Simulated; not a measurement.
# Computed properties of TiSi2

TiSi2:
```cif
data_Si16Ti8
_chemical_formula_sum 'Si16 Ti8'
_space_group_name_H-M_alt 'Fddd :1'
_space_group_IT_number 70
_space_group_name_Hall 'F 2 2 -1d'
_cell_length_a 4.72325
_cell_length_b 8.12230
_cell_length_c 8.44397
_cell_angle_alpha 90.000
_cell_angle_beta 90.000
_cell_angle_gamma 90.000
loop_
_space_group_symop_operation_xyz
  'x, y, z'
  '-x, -y, z'
  'x, -y, -z'
  '-x, y, -z'
  '-x+1/4, -y+1/4, -z+1/4'
  'x+1/4, y+1/4, -z+1/4'
  '-x+1/4, y+1/4, z+1/4'
  'x+1/4, -y+1/4, z+1/4'
  'x, y+1/2, z+1/2'
  '-x, -y+1/2, z+1/2'
  'x, -y+1/2, -z+1/2'
  '-x, y+1/2, -z+1/2'
  '-x+1/4, -y+3/4, -z+3/4'
  'x+1/4, y+3/4, -z+3/4'
  '-x+1/4, y+3/4, z+3/4'
  'x+1/4, -y+3/4, z+3/4'
  'x+1/2, y, z+1/2'
  '-x+1/2, -y, z+1/2'
  'x+1/2, -y, -z+1/2'
  '-x+1/2, y, -z+1/2'
  '-x+3/4, -y+1/4, -z+3/4'
  'x+3/4, y+1/4, -z+3/4'
  '-x+3/4, y+1/4, z+3/4'
  'x+3/4, -y+1/4, z+3/4'
  'x+1/2, y+1/2, z'
  '-x+1/2, -y+1/2, z'
  'x+1/2, -y+1/2, -z'
  '-x+1/2, y+1/2, -z'
  '-x+3/4, -y+3/4, -z+1/4'
  'x+3/4, y+3/4, -z+1/4'
  '-x+3/4, y+3/4, z+1/4'
  'x+3/4, -y+3/4, z+1/4'
loop_
_atom_site_label
_atom_site_type_symbol
_atom_site_symmetry_multiplicity
_atom_site_Wyckoff_symbol
_atom_site_fract_x
_atom_site_fract_y
_atom_site_fract_z
_atom_site_occupancy
Si1 Si 16 f 0.00000 0.33608 0.00000 1
Ti1 Ti 8 a 0.00000 0.00000 0.00000 1
```
(The calculation used a cell of 6 atoms; values per cell refer to that cell.)

Space group Fddd (No. 70); conventional cell a = 4.7233 Å, b = 8.1223 Å, c = 8.4440 Å, α = β = γ = 90.00°.

Method: DFT-LDA with PAW potentials. Geometry: relaxed at this level of theory. Other levels are named where they apply.

**Cell and energy**

Volume per atom: 13.50 Å³
Density: 4.27 g/cm³
Formation energy from the elements (no fitted shifts): -0.66 eV/atom

**Electronic structure**

Electronic character: metallic (no gap)
Density of states at the Fermi level: 0.37 states/eV per atom (mean over ±0.08 eV)

**Mechanics**

- Bulk modulus (Birch–Murnaghan fit) = 157 GPa
- Pressure derivative B′ = 4.3

**Phonons**

- Highest zone-centre frequency: 445 cm^-1
- Zone-centre stability: no imaginary mode at Γ

Measured values beside these (the calculation is for a static lattice, so differences also hold thermal and zero-point effects unless the basis says static lattice):

| quantity | measured | LDA | basis and source |
|---|---|---|---|
| ΔH_f (eV/atom) | -0.59 | -0.66 | room temperature; 298 K; as given in Amanda Wang, Ryan Kingsbury, Matthew McDermott et al., Scientific Reports (2021), doi:10.1038/s41598-021-94550-5 |

The LDA relaxation kept the symmetry of its start. The run is not spin-polarised. As this level gives no gap, phonon frequencies hold no LO–TO term and depend on the k-mesh and smearing (Fermi–Dirac, 0.1 eV here). The references are the lowest solids computed at this level, not always the standard phases.

Potentials: the later of the program's two PAW sets.
